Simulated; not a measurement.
In DFT-r²SCAN with PAW potentials, LiTaO3 in the trigonal phase (R3c; Li on 6a, Ta on 6a, O on 18b) relaxes to a = 5.136 Å, c = 13.796 Å. Ta has 6 nearest neighbours from 1.91 Å (octahedral). Against the elements it lies at -2.93 eV/atom, with no fitted shifts.

It is gapped at this level: 4.36 eV (smallest direct gap 4.39 eV). The screened hybrid HSE06 puts the gap at 5.42 eV. Gap from r²SCAN with spin–orbit coupling: 4.23 eV.

An equation-of-state fit gives a bulk modulus of 1280 kbar. The relaxed-ion elastic constants in GPa are C11 = 243, C12 = 52.9, C13 = 85.4, C14 = -8.6, C33 = 287, C44 = 97.5. The elastic constants imply a Debye temperature near 534 K. Perturbation theory gives ε∞ = 4.61 (xx = yy), 4.66 (zz). Letting the ions move raises it to ε0 = 39.4 (xx = yy), 34.5 (zz). Born charges are Li +1.11, Ta +7.18, O -2.76 e. Without the LO–TO term the highest mode at Γ lies at 920 cm⁻¹. Bader charges are Li +0.91, Ta +3.05, O -1.32 e.

Measured, for comparison: gap (eV) 3.93 [experimental column, as cited; temperature not stated; as given in arXiv:1204.4024] against 4.36 (4.23 with spin–orbit coupling); HSE06 5.42; ΔH_f (eV/atom) -2.94 [room temperature; 298 K; as given in Amanda Wang, Ryan Kingsbury, Matthew McDermott et al., Scientific Reports (2021), doi:10.1038/s41598-021-94550-5] against -2.93. The calculation is for a static lattice.

Symmetry was held in the r²SCAN relaxation. The run is not spin-polarised. The references are the lowest solids computed at this level, not always the standard phases (solids in place of the gases). Scalar-relativistic: spin–orbit coupling is off unless named, which matters more the heavier the elements.

Potentials: the earlier of the program's two PAW sets. The files were generated under PBE; for other functionals the program regenerates the frozen cores, and for LDA and PBEsol the local potential too.
